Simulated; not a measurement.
In the unnamed program at the LDA level (PAW), Ag in the fcc (Cu type) structure (Fm-3m) relaxes to a = 4.002 Å. Ag has 12 nearest neighbours from 2.83 Å (cuboctahedral).

Electronic character: metallic (no gap).

The bulk modulus is 138 GPa. The relaxed-ion elastic constants in GPa are C11 = 167, C12 = 125, C44 = 59.7. The elastic constants imply a Debye temperature near 250 K. The phonon dispersion is stable (no imaginary branch).

Measured, for comparison: a (Å) 4.062 [static lattice; 0 K; as given in Daniel Mejia-Rodriguez, S. B. Trickey, Physical review. B. (2018), arXiv:1807.09216] against 4.002; B₀ (GPa) 110 [static lattice; 0 K; as given in H. Levämäki, M. P. J. Punkkinen, K. Kokko et al., Physical Review B (2014), arXiv:1402.3671] against 138; C11 (GPa) 131 [0 K or low temperature; 0 K; as given in Changle Li, Song Lu, Levente Vitos, Scripta Materialia (2021), arXiv:2102.01972] against 167. The calculation is for a static lattice.

The cell keeps a stress of up to 0.2 GPa. The LDA relaxation kept the symmetry of its start. No spin polarisation was allowed. As this level gives no gap, shear constants depend on the k-mesh and smearing (Fermi–Dirac, 0.1 eV here). As this level gives no gap, phonon frequencies hold no LO–TO term and depend on the k-mesh and smearing (Fermi–Dirac, 0.1 eV here). Spin–orbit coupling is left out wherever it is not named.

Potentials: the earlier of the program's two PAW sets. The files were generated under PBE; for other functionals the program regenerates the frozen cores, and for LDA and PBEsol the local potential too.
